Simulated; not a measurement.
# BCCl (quintet): correlated methods under varied settings

Aim: run BCCl (quintet) at one geometry under a spread of methods and options, and see what each costs and gives.

Method: the settings change from run to run; program: unnamed code, Gaussian basis.

25 further runs of the same task are left out: 12 that didn't finish, 13 set aside as unsound or not needed.

### Step 1. The geometry

The geometry is a PBE0/def2-TZVP stationary point (not a proven minimum) of the parent state, kept for this charge and spin.

3 atoms, charge 0, spin multiplicity 5.

Atoms are counted from 1 here; the program's logs count them from 0.

Bond lengths: C1–B2 1.456 Å, B2–Cl3 1.674 Å. Angles: C1–B2–Cl3 180.0°.

As a file:

```
C     0.00000    0.00000   -1.52856
B     0.00000    0.00000   -0.07264
Cl    0.00000    0.00000    1.60120
```

### Step 2. BCCD on UHF/STO-3G

in.yaml

```yaml
crystal:
  periodic: [false, false, false]
  atoms:
    - {symbol: C, position_ang: [0.000000, 0.000000, -1.528560]}
    - {symbol: B, position_ang: [0.000000, 0.000000, -0.072637]}
    - {symbol: Cl, position_ang: [0.000000, 0.000000, 1.601197]}
basis:
  gaussian: {orbitals: STO-3G}
magnetization: {spin_polarized: true, initial_magnetization: 4}
correlation: {method: bccd, electrons: valence}
```

The run is started by

```sh
> dft run in.yaml --threads 1 --pin off --events-out ev --progress --plain --max-ram 2393MiB
```

The log of the run, shortened:

```text
Functional definition: HF
  name "HF"
  cite "Fock, Z. Phys. 61, 126 (1930) doi:10.1007/BF01340294"
  parent pbe
[...]
226 factors; integrals over basis functions are off by at most 4.6e-5 eV
[...]
mean field -14043.38411142 eV, -516.0848471469 hartree, gradient 9.4e-7 eV, S^2 6.008733; 8 other end points of the search recorded, 0 dependent functions left out
determinant -14043.38411142 eV, -516.0848471469 hartree, with singles and doubles -14044.81116922 eV, -516.1372905538 hartree
determinant -14039.07867126 eV, -515.9266251395 hartree, with singles and doubles -14041.12053215 eV, -516.0016621431 hartree
7 core orbitals not correlated: weight in the atoms' cores, before any rotation towards them, 1.000 or more for the frozen orbitals, at most 0.000 for the correlated occupied ones
reference -14043.38411142 eV, -516.0848471469 hartree; 9, 5 occupied and 3, 7 virtual orbitals, 226 factors
second order -0.97048597 eV of doubles, -0.00000000 eV of singles
cycle   1  -1.42106205 eV  change    6.0e-3 eV  update   6.3e-3
[...]
cycle   7  -1.41636978 eV  change   -8.3e-6 eV  update   1.2e-5
Total energy: -14044.80048119 eV, -516.1368977761 hartree
```

Wall time 4.6 s (1 thread of Intel Xeon at 2.50GHz, shared host).

From the report: ⟨S²⟩ of the determinant 6.009 (pure quintet: 6.00); correlation -1.4164 eV; largest double amplitude 0.08.

### Step 3. HF/cc-pVDZ

in.yaml

```yaml
crystal:
  periodic: [false, false, false]
  atoms:
    - {symbol: C, position_ang: [0.000000, 0.000000, -1.528560]}
    - {symbol: B, position_ang: [0.000000, 0.000000, -0.072637]}
    - {symbol: Cl, position_ang: [0.000000, 0.000000, 1.601197]}
basis:
  gaussian: {orbitals: cc-pVDZ, point_charges: [{charge: 1.00, position_ang: [2.793, -0.366, 0.514]}]}
magnetization: {spin_polarized: false, initial_magnetization: 4}
hamiltonian: {xc: hf}
output: {orbitals: {seedname: orbitals}}
```

Same command.

The log of the run:

```text
Functional definition: HF
  name "HF"
  cite "Fock, Z. Phys. 61, 126 (1930) doi:10.1007/BF01340294"
  parent pbe
  exchange = exact_x
  correlation = 0
460 factors; integrals over basis functions are off by at most 1.3e-3 eV
mean field evaluation 1: about -14197.2758 eV, gradient 1.4e1 eV
mean field evaluation 2: about -14197.2794 eV, gradient 1.4e1 eV
mean field evaluation 4: about -14199.8990 eV, gradient 2.6e0 eV
mean field evaluation 8: about -14200.0546 eV, gradient 1.9e-1 eV
mean field evaluation 16: about -14199.7590 eV, gradient 1.8e0 eV
mean field evaluation 32: about -14199.5934 eV, gradient 3.7e0 eV
mean field evaluation 64: about -14199.3109 eV, gradient 7.6e-1 eV
mean field -14200.05582286 eV, -521.8424263464 hartree, gradient 1.2e-5 eV, S^2 6.000000; 2 other end points of the search recorded, 0 dependent functions left out
reference -14200.05582286 eV, -521.8424263464 hartree; 16, 12 occupied and 30, 34 virtual orbitals, 460 factors
Total energy: -14200.05582286 eV, -521.8424263464 hartree
```

Run time: 4.9 s. Hardware: 1 thread of Intel Xeon at 2.50GHz, shared host.

### Step 4. CASSCF(6,5)/cc-pVDZ

in.yaml

```yaml
crystal:
  periodic: [false, false, false]
  atoms:
    - {symbol: C, position_ang: [0.000000, 0.000000, -1.528560]}
    - {symbol: B, position_ang: [0.000000, 0.000000, -0.072637]}
    - {symbol: Cl, position_ang: [0.000000, 0.000000, 1.601197]}
basis:
  gaussian: {orbitals: cc-pVDZ}
magnetization: {spin_polarized: false, initial_magnetization: 4}
correlation: {active_space: {window: {electrons: 6, orbitals: 5}}}
```

Same command.

The log of the run, shortened:

```text
Functional definition: HF
  name "HF"
  cite "Fock, Z. Phys. 61, 126 (1930) doi:10.1007/BF01340294"
  parent pbe
[...]
460 factors; integrals over basis functions are off by at most 1.3e-3 eV
[...]
mean field -14199.24357126 eV, -521.8125766508 hartree, gradient 1.1e-6 eV, S^2 6.000000; 15 other end points of the search recorded, 0 dependent functions left out
reference -14199.24357126 eV, -521.8125766508 hartree; 16, 12 occupied and 30, 34 virtual orbitals, 460 factors
state -14199.24357126 eV, -521.8125766508 hartree
Total energy: -14199.24357126 eV, -521.8125766508 hartree
```

Wall time 23 s (1 thread of Intel Xeon at 2.50GHz, shared host).

From the report: 5 determinants; active occupations 2.00, 1.00, 1.00, 1.00, 1.00. With so small a space the active step adds no correlation: the energy is the mean field's.

### Step 5. NEVPT2(4,6)/cc-pVDZ

Changes to in.yaml since step 4:

```diff
@@ -9,2 +9,3 @@
 magnetization: {spin_polarized: false, initial_magnetization: 4}
-correlation: {active_space: {window: {electrons: 6, orbitals: 5}}}
+correlation: {method: sc_nevpt2, electrons: outside_noble_gas, active_space: {window: {electrons: 4, orbitals: 6}, states: [{multiplicity: 5, weights: [0.5, 0.5, 1, 0.5]}], root: 3}}
+output: {forces: true}
```

The command is unchanged.

The log of the run, shortened:

```text
Functional definition: HF
  name "HF"
  cite "Fock, Z. Phys. 61, 126 (1930) doi:10.1007/BF01340294"
  parent pbe
[...]
845 factors; integrals over basis functions are off by at most 1.9e-7 eV
[...]
mean field -14199.24360864 eV, -521.8125780245 hartree, gradient 9.3e-7 eV, S^2 6.000000; 15 other end points of the search recorded, 0 dependent functions left out
reference -14199.24360864 eV, -521.8125780245 hartree; 16, 12 occupied and 30, 34 virtual orbitals, 845 factors
state -14199.09537001 eV, -521.8071303554 hartree
state -14199.08135098 eV, -521.8066151656 hartree
state -14197.02329323 eV, -521.7309829383 hartree
state -14190.56760936 eV, -521.4937409317 hartree
state -14199.09537001 eV, -521.8071303554 hartree; corrected -14206.00026868 eV, -522.0608807013 hartree
state -14199.08135098 eV, -521.8066151656 hartree; corrected -14205.98974479 eV, -522.0604939552 hartree
state -14197.02329323 eV, -521.7309829383 hartree; corrected -14204.24083599 eV, -521.9962227424 hartree
state -14190.56760936 eV, -521.4937409317 hartree; corrected -14198.22342004 eV, -521.7750867851 hartree
[...]
Total energy: -14198.22342004 eV, -521.7750867851 hartree
Atom 0 at     0.000000     0.000000    -1.528560 Å, force     0.000000     0.000000   -12.101067 eV/Å
Atom 1 at     0.000000     0.000000    -0.072637 Å, force    -0.000000    -0.000000     9.871463 eV/Å
Atom 2 at     0.000000     0.000000     1.601197 Å, force     0.000000     0.000000     2.229605 eV/Å
Dipole moment:     0.000000     0.000000    -0.907389 e Å
```

Wall time 32 s (1 thread of Intel Xeon at 2.50GHz, shared host).

From the report: 4 determinants; active occupations (of the averaged states) 1.00, 1.00, 0.80, 0.40, 0.40, 0.40.

### Step 6. NEVPT2(8,7)/cc-pVDZ

in.yaml

```yaml
crystal:
  periodic: [false, false, false]
  atoms:
    - {symbol: C, position_ang: [0.000000, 0.000000, -1.528560]}
    - {symbol: B, position_ang: [0.000000, 0.000000, -0.072637]}
    - {symbol: Cl, position_ang: [0.000000, 0.000000, 1.601197]}
basis:
  gaussian: {orbitals: cc-pVDZ}
magnetization: {spin_polarized: false, initial_magnetization: 4}
hamiltonian: {pseudopotentials: {relativity: scalar}}
correlation: {method: sc_nevpt2, electrons: valence, active_space: {window: {electrons: 8, orbitals: 7}, states: [{multiplicity: 5, weights: [1, 1, 1]}], root: 0}}
```

Launched as before.

The log of the run, shortened:

```text
Functional definition: HF
  name "HF"
  cite "Fock, Z. Phys. 61, 126 (1930) doi:10.1007/BF01340294"
  parent pbe
[...]
845 factors; integrals over basis functions are off by at most 1.9e-7 eV
[...]
mean field -14233.62996531 eV, -523.0762533243 hartree, gradient 1.5e-6 eV, S^2 6.000000; 14 other end points of the search recorded, 0 dependent functions left out
reference -14233.62996531 eV, -523.0762533243 hartree; 16, 12 occupied and 30, 34 virtual orbitals, 845 factors
state -14233.53770017 eV, -523.0728626428 hartree
state -14233.51614350 eV, -523.0720704497 hartree
state -14228.00349543 eV, -522.8694843699 hartree
state -14233.53770017 eV, -523.0728626428 hartree; corrected -14240.18946864 eV, -523.3173106254 hartree
state -14233.51614350 eV, -523.0720704497 hartree; corrected -14240.18686819 eV, -523.3172150605 hartree
state -14228.00349543 eV, -522.8694843699 hartree; corrected -14234.98136044 eV, -523.1259161793 hartree
Total energy: -14240.18946864 eV, -523.3173106254 hartree
Relativity: scalar
```

Wall time 55 s (1 thread of Intel Xeon at 2.50GHz, shared host).

From the report: 48 determinants; active occupations (of the averaged states) 1.98, 1.67, 1.17, 1.06, 1.00, 0.60, 0.52.

### Step 7. The runs in one table

Where basis and cores are those of an earlier UCCSDT(Q)/cc-pVDZ run (-14207.0317 eV), and the state is the same kind, the miss against it is given.

| level | correlated | functions | energy (eV) | from UCCSDT(Q) (meV) | time |
| --- | --- | --- | --- | --- | --- |
| BCCD on UHF/STO-3G | valence | 19 | -14044.8005 |  | 4.6 s |
| HF/cc-pVDZ (beside a point charge) |  | 46 | -14200.0558 |  | 4.9 s |
| CASSCF(6,5)/cc-pVDZ |  | 46 | -14199.2436 | 7788.2 | 23 s |
| NEVPT2(4,6)/cc-pVDZ (excited root 3 of an average) | outside noble gas | 46 | -14198.2234 |  | 32 s |
| NEVPT2(8,7)/cc-pVDZ (lowest root of an average, relativity set) | valence | 46 | -14240.1895 |  | 55 s |

### Step 8. What came out

| quantity | value |
| --- | --- |
| runs | 5 |
| quickest | BCCD on UHF/STO-3G, 4.6 s |
| slowest | NEVPT2(8,7)/cc-pVDZ (lowest root of an average, relativity set), 55 s |

Total energies in different bases, with other cores or another treatment of relativity can't be set against each other. NEVPT2(8,7)/cc-pVDZ (lowest root of an average, relativity set) took 12 times as long as BCCD on UHF/STO-3G; the jobs differ in more than the method. Hartree-Fock, CASSCF and CASCI lack dynamic correlation by design.
